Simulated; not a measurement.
# CHSi (doublet): the correlation ladder at distance Si1–C2 = 2.046 Å, cc-pVDZ, part 2 of 2

Gaussian basis; cc-pVDZ, core rule «outside noble gas», up to 6 orbitals frozen. The steps go on from the part before.

**8. CCSDT(Q) on UHF**

in.yaml reads:

```yaml
crystal:
  periodic: [false, false, false]
  atoms:
    - {symbol: Si, position_ang: [0.000000, 0.000000, 1.723808]}
    - {symbol: C, position_ang: [0.000000, 0.000000, -0.322192]}
    - {symbol: H, position_ang: [0.000000, 0.000000, -1.401615]}
basis:
  gaussian: {orbitals: cc-pVDZ}
magnetization: {spin_polarized: true, initial_magnetization: 1}
correlation: {method: ccsdt_q, electrons: outside_noble_gas}
```

Run with:

```bash
dft run in.yaml --threads 1 --pin off --events-out ev --progress --plain --max-ram 2393MiB
```

Output, cut to the lines that bear on the results:

```text
Functional definition: HF
  name "HF"
  cite "Fock, Z. Phys. 61, 126 (1930) doi:10.1007/BF01340294"
  parent pbe
[...]
664 factors; integrals over basis functions are off by at most 1.5e-7 eV
[...]
mean field -8904.46842456 eV, -327.2331789373 hartree, gradient 2.2e-6 eV, S^2 1.591710; 15 other end points of the search recorded, 0 dependent functions left out
determinant -8904.46842456 eV, -327.2331789373 hartree, with singles and doubles -8909.72372180 eV, -327.4263075485 hartree
determinant -8903.88042339 eV, -327.2115702926 hartree, with singles and doubles -8909.54953181 eV, -327.4199061845 hartree
determinant -8903.07038223 eV, -327.1818018292 hartree, with singles and doubles -8908.11269876 eV, -327.3671035438 hartree
determinant -8902.63023433 eV, -327.1656266922 hartree, with singles and doubles -8907.24770156 eV, -327.3353154830 hartree
determinant -8902.04526139 eV, -327.1441293332 hartree, with singles and doubles -8907.00944896 eV, -327.3265598613 hartree
determinant -8901.36379795 eV, -327.1190860136 hartree, with singles and doubles -8906.76382420 eV, -327.3175333178 hartree
determinant -8904.46842456 eV, -327.2331789373 hartree, with singles and doubles -8909.76066068 eV, -327.4276650272 hartree
determinant -8903.88042339 eV, -327.2115702926 hartree, with singles and doubles -8909.63923208 eV, -327.4232026085 hartree
6 core orbitals not correlated: weight in the atoms' cores, before any rotation towards them, 1.000 or more for the frozen orbitals, at most 0.000 for the correlated occupied ones
reference -8903.88042339 eV, -327.2115702927 hartree; 5, 4 occupied and 26, 27 virtual orbitals, 664 factors
second order -4.26000962 eV of doubles, -0.00000000 eV of singles
cycle   1  -4.90953004 eV  change   -6.5e-1 eV  update   1.1e-1
[...]
cycle  35  -6.28664447 eV  change   -9.6e-8 eV  update   9.1e-8
perturbative correction -0.08609303 eV, -0.0031638605 hartree
Total energy: -8910.25316089 eV, -327.4457640762 hartree
```

Wall time 28 s (1 thread of Arm Neoverse N1, shared host).

From the report: ⟨S²⟩ of the determinant 1.513 (pure doublet: 0.75); correlation -6.3727 eV; T1 0.147; largest double amplitude 0.41. The determinant is far from a pure spin state, so its energy mixes those of several spin states (harmless only where they are near-degenerate, as at dissociation).

**9. CASSCF and MRCISD+Q, 3 electrons in 3 orbitals**

Edit in.yaml of step 8 so:

```diff
@@ -8,3 +8,3 @@
   gaussian: {orbitals: cc-pVDZ}
-magnetization: {spin_polarized: true, initial_magnetization: 1}
-correlation: {method: ccsdt_q, electrons: outside_noble_gas}
+magnetization: {spin_polarized: false, initial_magnetization: 1}
+correlation: {method: fic_mrcisd_q, electrons: outside_noble_gas, active_space: {window: {electrons: 3, orbitals: 3}}}
```

Same command.

Output, cut to the lines that bear on the results:

```text
Functional definition: HF
  name "HF"
  cite "Fock, Z. Phys. 61, 126 (1930) doi:10.1007/BF01340294"
  parent pbe
[...]
362 factors; integrals over basis functions are off by at most 8.2e-4 eV
[...]
mean field -8903.23131537 eV, -327.1877160130 hartree, gradient 2.8e-6 eV, S^2 0.750000; 9 other end points of the search recorded, 0 dependent functions left out
reference -8903.23131537 eV, -327.1877160130 hartree; 11, 10 occupied and 26, 27 virtual orbitals, 362 factors
state -8904.49365353 eV, -327.2341060848 hartree
contracted CI cycle   1: correlation 0.00000000 eV, 0.0000000000 hartree, residual 1.68e1 eV
contracted CI cycle   2: correlation -4.80947565 eV, -0.1767449701 hartree, residual 2.77e0 eV
contracted CI cycle   3: correlation -4.97409875 eV, -0.1827947575 hartree, residual 8.45e-1 eV
contracted CI cycle   4: correlation -4.99061104 eV, -0.1834015729 hartree, residual 2.61e-1 eV
contracted CI cycle   5: correlation -4.99226438 eV, -0.1834623323 hartree, residual 8.01e-2 eV
contracted CI cycle   6: correlation -4.99243209 eV, -0.1834684951 hartree, residual 2.92e-2 eV
contracted CI cycle   7: correlation -4.99245631 eV, -0.1834693854 hartree, residual 1.12e-2 eV
contracted CI cycle   8: correlation -4.99245997 eV, -0.1834695198 hartree, residual 4.12e-3 eV
contracted CI cycle   9: correlation -4.99246035 eV, -0.1834695339 hartree, residual 1.33e-3 eV
contracted CI cycle  10: correlation -4.99246039 eV, -0.1834695352 hartree, residual 4.42e-4 eV
state -8904.49365353 eV, -327.2341060848 hartree; corrected -8910.07989872 eV, -327.4393968088 hartree
Total energy: -8910.07989872 eV, -327.4393968088 hartree
```

It took 3.3 s on 1 thread of Arm Neoverse N1, shared host.

From the report: 5 determinants; active occupations 1.70, 1.00, 0.30.

**10. CASSCF and NEVPT2, 3 electrons in 3 orbitals**

Edit in.yaml of step 9 so:

```diff
@@ -9,2 +9,2 @@
 magnetization: {spin_polarized: false, initial_magnetization: 1}
-correlation: {method: fic_mrcisd_q, electrons: outside_noble_gas, active_space: {window: {electrons: 3, orbitals: 3}}}
+correlation: {method: sc_nevpt2, electrons: outside_noble_gas, active_space: {window: {electrons: 3, orbitals: 3}}}
```

Same command.

Output, cut to the lines that bear on the results:

```text
Functional definition: HF
  name "HF"
  cite "Fock, Z. Phys. 61, 126 (1930) doi:10.1007/BF01340294"
  parent pbe
[...]
362 factors; integrals over basis functions are off by at most 8.2e-4 eV
[...]
mean field -8903.23131537 eV, -327.1877160130 hartree, gradient 2.8e-6 eV, S^2 0.750000; 9 other end points of the search recorded, 0 dependent functions left out
reference -8903.23131537 eV, -327.1877160130 hartree; 11, 10 occupied and 26, 27 virtual orbitals, 362 factors
state -8904.49365353 eV, -327.2341060848 hartree
state -8904.49365353 eV, -327.2341060848 hartree; corrected -8908.99219070 eV, -327.3994242765 hartree
Total energy: -8908.99219070 eV, -327.3994242765 hartree
```

It took 3.2 s on 1 thread of Arm Neoverse N1, shared host.

From the report: 5 determinants; active occupations 1.70, 1.00, 0.30.

**11. CASSCF and MRCISD+Q, 9 electrons in 9 orbitals**

Edit in.yaml of step 10 so:

```diff
@@ -9,2 +9,2 @@
 magnetization: {spin_polarized: false, initial_magnetization: 1}
-correlation: {method: sc_nevpt2, electrons: outside_noble_gas, active_space: {window: {electrons: 3, orbitals: 3}}}
+correlation: {method: fic_mrcisd_q, electrons: outside_noble_gas, active_space: {window: {electrons: 9, orbitals: 9}, shells: [{species: C, l: s, shell: 2}, {species: C, l: p, shell: 2}, {species: H, l: s, shell: 1}, {species: Si, l: s, shell: 3}, {species: Si, l: p, shell: 3}]}}
```

Launched as before.

Output, cut to the lines that bear on the results:

```text
Functional definition: HF
  name "HF"
  cite "Fock, Z. Phys. 61, 126 (1930) doi:10.1007/BF01340294"
  parent pbe
[...]
664 factors; integrals over basis functions are off by at most 1.5e-7 eV
[...]
mean field -8903.23133771 eV, -327.1877168339 hartree, gradient 2.8e-6 eV, S^2 0.750000; 9 other end points of the search recorded, 0 dependent functions left out
reference -8903.23133771 eV, -327.1877168339 hartree; 11, 10 occupied and 26, 27 virtual orbitals, 664 factors
state -8906.70497649 eV, -327.3153707046 hartree
contracted CI cycle   1: correlation 0.00000000 eV, 0.0000000000 hartree, residual 1.39e1 eV
contracted CI cycle   2: correlation -3.15707990 eV, -0.1160205463 hartree, residual 2.81e0 eV
contracted CI cycle   3: correlation -3.27744175 eV, -0.1204437627 hartree, residual 5.91e-1 eV
contracted CI cycle   4: correlation -3.28267565 eV, -0.1206361049 hartree, residual 1.44e-1 eV
contracted CI cycle   5: correlation -3.28297741 eV, -0.1206471947 hartree, residual 3.77e-2 eV
contracted CI cycle   6: correlation -3.28299890 eV, -0.1206479842 hartree, residual 9.85e-3 eV
contracted CI cycle   7: correlation -3.28300031 eV, -0.1206480360 hartree, residual 2.45e-3 eV
contracted CI cycle   8: correlation -3.28300040 eV, -0.1206480393 hartree, residual 5.91e-4 eV
state -8906.70497649 eV, -327.3153707046 hartree; corrected -8910.21011740 eV, -327.4441822572 hartree
Total energy: -8910.21011740 eV, -327.4441822572 hartree
Checks for a lower state left out: starts, orbital_swaps
```

Wall time 12 s (1 thread of Arm Neoverse N1, shared host); peak memory 0.33 GiB.

From the report: 3,960 determinants; active occupations 1.98, 1.97, 1.94, 1.82, 0.97, 0.19, 0.06, 0.05, 0.02.

**12. CASSCF and NEVPT2, 9 electrons in 9 orbitals**

in.yaml reads:

```yaml
crystal:
  periodic: [false, false, false]
  atoms:
    - {symbol: Si, position_ang: [0.000000, 0.000000, 1.723808]}
    - {symbol: C, position_ang: [0.000000, 0.000000, -0.322192]}
    - {symbol: H, position_ang: [0.000000, 0.000000, -1.401615]}
basis:
  gaussian: {orbitals: cc-pVDZ}
magnetization: {spin_polarized: false, initial_magnetization: 1}
correlation: {method: sc_nevpt2, electrons: outside_noble_gas, active_space: {window: {electrons: 9, orbitals: 9}, shells: [{species: C, l: s, shell: 2}, {species: C, l: p, shell: 2}, {species: H, l: s, shell: 1}, {species: Si, l: s, shell: 3}, {species: Si, l: p, shell: 3}]}}
```

The command is unchanged.

Output, cut to the lines that bear on the results:

```text
Functional definition: HF
  name "HF"
  cite "Fock, Z. Phys. 61, 126 (1930) doi:10.1007/BF01340294"
  parent pbe
[...]
664 factors; integrals over basis functions are off by at most 1.5e-7 eV
[...]
mean field -8903.23133771 eV, -327.1877168339 hartree, gradient 2.8e-6 eV, S^2 0.750000; 9 other end points of the search recorded, 0 dependent functions left out
reference -8903.23133771 eV, -327.1877168339 hartree; 11, 10 occupied and 26, 27 virtual orbitals, 664 factors
state -8906.70497649 eV, -327.3153707046 hartree
state -8906.70497649 eV, -327.3153707046 hartree; corrected -8909.39103600 eV, -327.4140815707 hartree
Total energy: -8909.39103600 eV, -327.4140815707 hartree
Checks for a lower state left out: starts, orbital_swaps
```

It took 8.5 s on 1 thread of Arm Neoverse N1, shared host.

From the report: 3,960 determinants; active occupations 1.98, 1.97, 1.94, 1.82, 0.97, 0.19, 0.06, 0.05, 0.02.

**13. How many determinants matter**

Natural occupations of the CASSCF valence state about the gap (report; correlated orbitals 1 to 9): 1.977, 1.971, 1.941, 1.817, 0.972, 0.187, 0.064, 0.051, 0.021. The count of effectively unpaired electrons, Σ n²(2 − n)², is 1.27; a single determinant of this spin has 1.

**14. All levels against the top one**

No level here is safe as a reference; RCCSDT(Q) serves as a yardstick only. Rows without a time come out of other runs: HF, MP2 and CCSD of CCSD(T), CCSDT of CCSDT(Q), CASSCF and MRCISD of the multireference runs.

Differences are taken before rounding.

```csv
method,energy from the lowest RHF (meV),from RCCSDT(Q) (meV),time
RHF,0.0,+6989.4,
RMP2,-5599.2,+1390.2,
UMP2,-4909.1,+2080.3,
CISD,-5870.2,+1119.3,3.6 s
RCCSD,-6509.1,+480.3,
UCCSD,-6407.9,+581.5,
RCCSD(T),-6891.7,+97.7,10 s
UCCSD(T),-6805.2,+184.3,11 s
BCCD(T),-6874.5,+114.9,11 s
RCCSDT,-6939.0,+50.4,
UCCSDT,-6935.8,+53.7,
RCCSDT(Q),-6989.4,0,27 s
UCCSDT(Q),-7021.8,-32.4,28 s
CASSCF pair,-1262.3,+5727.1,
NEVPT2 pair,-5760.9,+1228.5,3.2 s
MRCISD pair,-6254.8,+734.6,
MRCISD+Q pair,-6848.6,+140.8,3.3 s
CASSCF valence,-3473.7,+3515.8,
NEVPT2 valence,-6159.7,+829.7,8.5 s
MRCISD valence,-6756.7,+232.8,
MRCISD+Q valence,-6978.8,+10.6,12 s
```

Among the levels timed on like hardware and quicker than the yardstick, those that no quicker one beats, quickest first: NEVPT2 pair (3.2 s, +1228.5 meV); MRCISD+Q pair (3.3 s, +140.8 meV); RCCSD(T) (10 s, +97.7 meV); MRCISD+Q valence (12 s, +10.6 meV).

Left out of the table: UHF (another determinant or state than the rows shown).

**15. What came out**

What follows sums up all 2 parts.

| quantity | value |
| --- | --- |
| RCCSDT(Q) below the RHF energy | -6.9894 eV |
| RMP2 from RCCSDT(Q) | +1390.2 meV |
| UMP2 from RCCSDT(Q) | +2080.3 meV |
| RCCSD from RCCSDT(Q) | +480.3 meV |
| RCCSD(T) from RCCSDT(Q) | +97.7 meV |
| UCCSD(T) from RCCSDT(Q) | +184.3 meV |
| UCCSDT(Q) from RCCSDT(Q) | -32.4 meV |
| NEVPT2 pair from RCCSDT(Q) | +1228.5 meV |
| MRCISD+Q pair from RCCSDT(Q) | +140.8 meV |
| NEVPT2 valence from RCCSDT(Q) | +829.7 meV |
| T1 diagnostic | 0.056 |
| effectively unpaired electrons | 1.27 |

In words: RCCSD(T) lands +97.7 meV from the yardstick (1.4 % of the correlation energy). CCSD(T) misses by +97.7 meV on the restricted determinant and by +184.3 meV on the unrestricted one; the two need not hold the same state or core. The occupations show some static correlation. Coupled cluster took another determinant than the lowest Hartree-Fock one. Warnings: spin contamination; coupled cluster took another determinant than the lowest; large T1 diagnostic.
